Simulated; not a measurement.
According to the unnamed program at the PBEsol level (PAW), CoPt in the L1₀ or tetragonal B2 structure (P4/mmm) relaxes to a = 2.658 Å, c = 3.663 Å. Co has 12 nearest neighbours from 2.62 Å (cuboctahedral); Pt has 12 nearest neighbours from 2.62 Å (cuboctahedral). Its formation energy from the elements is -0.074 eV/atom, with no fitted shifts.

Electronic character: metallic (no gap). The magnetic state found is ferromagnetic. The net moment is 1.10 μB per atom.

The bulk modulus is 251 GPa.

Measured, for comparison: c (Å) 3.707 [temperature not stated; as given in S Karoui, H Amara, B Legrand et al., Journal of Physics Condensed Matter (2013), arXiv:1204.5845] against 3.663. The calculation is for a static lattice.

The cell was relaxed with PBEsol under the symmetry of its start. Magnetic state: ferromagnetic, chosen from 5 collinear starts compared on coarse meshes (ties went to the first, and starts can fall back to one state), not a proven ground state. Textbook magnetic order: ferromagnetic. Axis ratios of metals converge slowly with the k-mesh, so a and c are less sure than the volume. The references are the lowest solids computed at this level, not always the standard phases. Scalar-relativistic: spin–orbit coupling is off unless named, which matters more the heavier the elements.

Potentials: the earlier of the program's two PAW sets. The files were generated under PBE; for other functionals the program regenerates the frozen cores, and for LDA and PBEsol the local potential too.
